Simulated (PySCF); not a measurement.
Method: PBE-D3(BJ)/def2-TZVP // B3LYP-D3(BJ)/def2-TZVP run with PySCF.

```python
import json, numpy as np
from pyscf import gto, dft
from fastk import lowrank_exchange
atoms = """
S      0.673677    -0.000003    -0.000002
H     -0.673684     0.000003     0.000002
"""
def scf(charge, spin, dm0=None):
    mol = gto.M(atom=atoms, basis='def2-tzvp', ecp={}, charge=charge, spin=spin, verbose=4, max_memory=15120)
    mf = dft.KS(mol, xc='pbe').density_fit(auxbasis="def2-universal-jkfit")
    mf.disp = 'd3bj'
    mf.grids.level = 3
    mf.conv_tol = 1e-8
    mf.max_cycle = 60
    mf.kernel(dm0)
    if not mf.converged:
        mf = mf.newton().run(mf.mo_coeff, mf.mo_occ).undo_soscf()
    return mf
mf = scf(0, 1)
lowrank_exchange(mf)  # same exchange matrices as the stock routine, built faster for response steps
mo, _, stable, _ = mf.stability(return_status=True)
if not stable:
    mf.kernel(mf.make_rdm1(mo, mf.mo_occ))
e, occ = np.ravel(mf.mo_energy), np.ravel(mf.mo_occ)
ev = 27.211386245988
occupied, empty = np.sort(e[occ > 0]) * ev, np.sort(e[occ == 0]) * ev
print("highest occupied levels (eV):", np.round(occupied[-6:], 3))
print("lowest empty levels (eV):", np.round(empty[:6], 3))
res = dict(converged=bool(mf.converged), energy=mf.e_tot, dispersion=float(mf.get_dispersion()) if mf.do_disp() else 0.0, nlc=bool(mf.do_nlc()), nao=mf.mol.nao, cycles=mf.cycles,
           occupied=occupied[-8:].tolist(), empty=empty[:8].tolist(), dipole=mf.dip_moment().tolist(), s2=float(mf.spin_square()[0]),
           mulliken=mf.mulliken_pop(verbose=3)[1].tolist(), meta_lowdin=mf.mulliken_meta(verbose=3)[1].tolist())
res["spin_pop"] = mf.mulliken_spin_pop(verbose=3)[1].tolist()
json.dump(res, open("result.json", "w"))
```

Output (fastk is a local helper that only speeds up exchange builds; the second block of atomic charges is the meta-Löwdin one):

```
nuclear repulsion = 6.28401399075581
number of shells = 17
number of NR pGTOs = 71
number of NR cGTOs = 43
basis = def2-tzvp
ecp = {}

******** <class 'pyscf.df.df_jk.DFUKS'> ********
method = DFUKS
initial guess = minao
damping factor = 0
level_shift factor = 0
DIIS = <class 'pyscf.scf.diis.CDIIS'>
diis_start_cycle = 1
diis_space = 8
diis_damp = 0
SCF conv_tol = 1e-08
SCF conv_tol_grad = None
SCF max_cycles = 60
direct_scf = False
number electrons alpha = 9  beta = 8
XC library pyscf.dft.libxc version 7.1.2
    S. Lehtola, C. Steigemann, M. J. T. Oliveira, and M. A. L. Marques,  SoftwareX 7, 1–5 (2018)
XC functionals = pbe
    J. P. Perdew, K. Burke, and M. Ernzerhof,  Phys. Rev. Lett. 77, 3865 (1996)
    J. P. Perdew, K. Burke, and M. Ernzerhof,  Phys. Rev. Lett. 78, 1396 (1997)
    J. P. Perdew, K. Burke, and M. Ernzerhof,  Phys. Rev. Lett. 77, 3865 (1996)
    J. P. Perdew, K. Burke, and M. Ernzerhof,  Phys. Rev. Lett. 78, 1396 (1997)
radial grids:
    Treutler-Ahlrichs [JCP 102, 346 (1995); DOI:10.1063/1.469408] (M4) radial grids

becke partition: Becke, JCP 88, 2547 (1988); DOI:10.1063/1.454033
grids dens level: 3
symmetrized grids: False
small_rho_cutoff = 0
tot grids = 28688
Calc dispersion correction with DFTD3.
Parameters: xc=pbe, version=d3bj, atm=False
init E= -398.516526737709
  alpha nocc = 9  HOMO = -0.269030576744469  LUMO = -0.0191915415505335

WARN: beta  nocc = 8  HOMO -0.269030576744474 >= LUMO -0.269030576744467

WARN: HOMO -0.269030576744469 >= LUMO -0.269030576744467

cycle= 1 E= -398.571831033099  delta_E= -0.0553  |g|= 0.0968  |ddm|= 0.714
  alpha nocc = 9  HOMO = -0.218489946286379  LUMO = 0.00194209367633036
  beta  nocc = 8  HOMO = -0.203747900000778  LUMO = -0.19836026897722
  HOMO = -0.203747900001  LUMO = -0.198360268977  gap/eV = 0.14660
cycle= 2 E= -398.57435415079  delta_E= -0.00252  |g|= 0.071  |ddm|= 0.19
  alpha nocc = 9  HOMO = -0.241990284784094  LUMO = -0.00433833346131962
  beta  nocc = 8  HOMO = -0.228238439000822  LUMO = -0.216686276003993
  HOMO = -0.228238439001  LUMO = -0.216686276004  gap/eV = 0.31435
cycle= 3 E= -398.577400162152  delta_E= -0.00305  |g|= 0.0298  |ddm|= 0.115
  alpha nocc = 9  HOMO = -0.239076543576118  LUMO = -0.00454580866452048
  beta  nocc = 8  HOMO = -0.225845862452465  LUMO = -0.211303069311477
  HOMO = -0.225845862452  LUMO = -0.211303069311  gap/eV = 0.39573
cycle= 4 E= -398.577814472965  delta_E= -0.000414  |g|= 0.00387  |ddm|= 0.0259
  alpha nocc = 9  HOMO = -0.237687184807008  LUMO = -0.00374051136068942
  beta  nocc = 8  HOMO = -0.224671893172222  LUMO = -0.209295950278337
  HOMO = -0.224671893172  LUMO = -0.209295950278  gap/eV = 0.41840
cycle= 5 E= -398.577820739595  delta_E= -6.27e-06  |g|= 0.00251  |ddm|= 0.00573
  alpha nocc = 9  HOMO = -0.237908525901393  LUMO = -0.00404226078445546
  beta  nocc = 8  HOMO = -0.224931456542634  LUMO = -0.2093534828876
  HOMO = -0.224931456543  LUMO = -0.209353482888  gap/eV = 0.42390
cycle= 6 E= -398.577824633857  delta_E= -3.89e-06  |g|= 0.000159  |ddm|= 0.00218
  alpha nocc = 9  HOMO = -0.237898989478357  LUMO = -0.00402976786999787
  beta  nocc = 8  HOMO = -0.224918839973634  LUMO = -0.209357699891754
  HOMO = -0.224918839974  LUMO = -0.209357699892  gap/eV = 0.42344
cycle= 7 E= -398.577824654388  delta_E= -2.05e-08  |g|= 1.8e-05  |ddm|= 0.00018
  alpha nocc = 9  HOMO = -0.237902413527653  LUMO = -0.00403282253633819
  beta  nocc = 8  HOMO = -0.224920289519684  LUMO = -0.209357338926699
  HOMO = -0.22492028952  LUMO = -0.209357338927  gap/eV = 0.42349
cycle= 8 E= -398.577824654797  delta_E= -4.09e-10  |g|= 2.84e-06  |ddm|= 2.9e-05
  alpha nocc = 9  HOMO = -0.237901987924626  LUMO = -0.00403160826291327
  beta  nocc = 8  HOMO = -0.224919443421468  LUMO = -0.209356703646143
  HOMO = -0.224919443421  LUMO = -0.209356703646  gap/eV = 0.42348
Extra cycle  E= -398.577824654802  delta_E= -5.29e-12  |g|= 1.71e-06  |ddm|= 5.21e-06
converged SCF energy = -398.577824654802  <S^2> = 0.75392409  2S+1 = 2.0039202
uhf_internal: lowest eigs of H = [-3.25284036e-07  2.74592839e-01  3.77730904e-01]
<class 'pyscf.df.df_jk.DFUKS'> wavefunction is stable in the internal stability analysis
highest occupied levels (eV): [-17.339 -10.123  -9.785  -7.766  -6.474  -6.12 ]
lowest empty levels (eV): [-5.697 -0.392 -0.11   3.836  4.155  6.362]
Calc dispersion correction with DFTD3.
Parameters: xc=pbe, version=d3bj, atm=False
Dipole moment(X, Y, Z, Debye): -0.87017,  0.00000,  0.00000
 ** Mulliken atomic charges   ( Nelec_alpha | Nelec_beta ) **
charge of  0S =     -0.16646  (     8.59625      7.57021 )
charge of  1H =      0.16646  (     0.40375      0.42979 )
 ** Mulliken pop alpha/beta on meta-lowdin orthogonal AOs **
 ** Mulliken atomic charges   ( Nelec_alpha | Nelec_beta ) **
charge of  0S =     -0.11562  (     8.56760      7.54802 )
charge of  1H =      0.11562  (     0.43240      0.45198 )
 ** Mulliken Spin Density (per atom)  **
spin density of  0 S =      1.02603
spin density of  1 H =     -0.02603
```

Cost: about 5 core-seconds (a rough figure).
